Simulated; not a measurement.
Computed properties of Mg₂Si

Mg$_{2}$Si:
```cif
data_Mg8Si4
_chemical_formula_sum 'Si4 Mg8'
_space_group_name_H-M_alt 'Fm-3m'
_space_group_IT_number 225
_space_group_name_Hall '-F 4 2 3'
_cell_length_a 6.32588
_cell_length_b 6.32588
_cell_length_c 6.32588
_cell_angle_alpha 90.000
_cell_angle_beta 90.000
_cell_angle_gamma 90.000
loop_
_atom_site_label
_atom_site_type_symbol
_atom_site_symmetry_multiplicity
_atom_site_Wyckoff_symbol
_atom_site_fract_x
_atom_site_fract_y
_atom_site_fract_z
_atom_site_occupancy
Si1 Si 4 a 0.00000 0.00000 0.00000 1
Mg1 Mg 8 c 0.25000 0.25000 0.25000 1
```
(The calculation used a cell of 3 atoms; values per cell refer to that cell.)

Space group Fm-3m (No. 225), fluorite or antifluorite type; conventional cell a = 6.326 Å, b = 6.326 Å, c = 6.326 Å, α = 90.00°, β = 90.00°, γ = 90.00°.

Method: DFT-PBEsol with PAW potentials. Structure relaxed to zero pressure with the same functional. Other levels are named where they apply.

### Cell and energy

Volume per atom: 21.10 Å³
Density: 2.01 g/cm³
Formation energy from the elements (no fitted shifts): -156 meV/atom

### Electronic structure

- Band gap: 0.11 eV (indirect)
- Valence-band maximum: at Γ
- Conduction-band minimum: at X (3 equivalent valleys)
- Smallest direct gap on the standard path: 1.87 eV
- Electron effective mass: 0.18, 0.18, 0.58 mₑ (principal values)
- Hole effective mass, band 1 of 3 at the edge: 0.34 along [100], 9.1 along [110], 0.95 along [111] (mₑ)
- Hole effective mass, band 2 of 3 at the edge: 0.34 along [100], 0.34 along [110], 0.95 along [111] (mₑ)
- Hole effective mass, band 3 of 3 at the edge: 0.15 along [100], 0.10 along [110], 0.094 along [111] (mₑ)
- HSE06 gap on the PBEsol cell: 0.56 eV

### Mechanics

Bulk modulus (Birch–Murnaghan fit): 56.0 GPa
Pressure derivative B′: 4.0
Elastic constants (relaxed ions, GPa): C11 = 119, C12 = 24.6, C44 = 46.3
Mechanical stability: stable (all eigenvalues of C positive)
Hill bulk and shear moduli: 56.1 and 46.7 GPa
Young's modulus: 110 GPa
Poisson's ratio: 0.17
Debye temperature from the elastic constants: 571 K

Measured values beside these (the calculation is for a static lattice, so differences also hold thermal and zero-point effects unless the basis says static lattice):

```tsv
quantity	measured	PBEsol	basis and source
gap (eV)	0.77	0.11; HSE06 0.56	indirect, Γ–X; temperature not stated; as given in Byungki Ryu, Sungjin Park, Eun-Ae Choi et al., Journal of the Korean Physical Society (2019), arXiv:1905.06140
B₀ (GPa)	55.0	56.0	temperature not stated; sources disagree; as given in M. Råsander, M. A. Moram, The Journal of Chemical Physics (2015), arXiv:1505.02379
C11 (GPa)	121	119	temperature not stated; as given in M. Råsander, M. A. Moram, The Journal of Chemical Physics (2015), arXiv:1505.02379
C12 (GPa)	22.0	24.6	temperature not stated; as given in M. Råsander, M. A. Moram, The Journal of Chemical Physics (2015), arXiv:1505.02379
C44 (GPa)	46.0	46.3	temperature not stated; as given in M. Råsander, M. A. Moram, The Journal of Chemical Physics (2015), arXiv:1505.02379
ΔH_f (eV/atom)	-0.27	-0.16	room temperature; 298 K; as given in Amanda Wang, Ryan Kingsbury, Matthew McDermott et al., Scientific Reports (2021), doi:10.1038/s41598-021-94550-5
```

Symmetry was held in the PBEsol relaxation. The references are the lowest solids computed at this level, not always the standard phases.

Potentials: the later of the program's two PAW sets.
